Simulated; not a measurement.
fcc Rh, relaxed (plane waves) with several functionals, some with a dispersion term or nonlocal correlation. Each gives its own volume and its own bulk modulus:

```csv
level,V0 (Å³/atom),bulk modulus (GPa),ln V0,ln B0
LDA,13.222,318,2.5819,5.7621
r²SCAN+rVV10,13.583,293,2.6088,5.6802
r²SCAN-D4,13.592,291,2.6095,5.6733
PBE,14.044,257,2.6422,5.5491
RPBE,14.305,238,2.6606,5.4723
rVV10,14.447,242,2.6705,5.4889
```

Problem. Fit a straight line to ln B0 against ln V0. What does it predict for r²SCAN, whose volume is 13.718 Å³/atom?

Solution. With x = ln V0 and y = ln B0: means 2.62892 and 5.60432; Σ(Δx Δy) = -0.0200, Σ(Δx²) = 0.00590, so the slope is -3.39. At x = 2.6187 the line gives y = 5.60432 + (-3.39) × (2.6187 − 2.62892) = 5.6390, or 281 GPa. The run with r²SCAN gives 282 GPa, very close to the line. The rows used scatter about it by up to 2.6 %, while the largest value lies 34 % above the smallest. For comparison, PBE's own equation of state has B′ = 5.2, the slope −d ln B/d ln V at a fixed functional.

Measured: 271 GPa (measured, corrected for temperature and zero-point phonon effects, sources range from 271 to 289; as tabulated in Levämäki et al. (2014), arXiv:1402.3671).

The program's density-functional and Hartree–Fock values are scalar-relativistic unless marked +SOC, with PAW data made under PBE.

The program is a code for electronic structure.
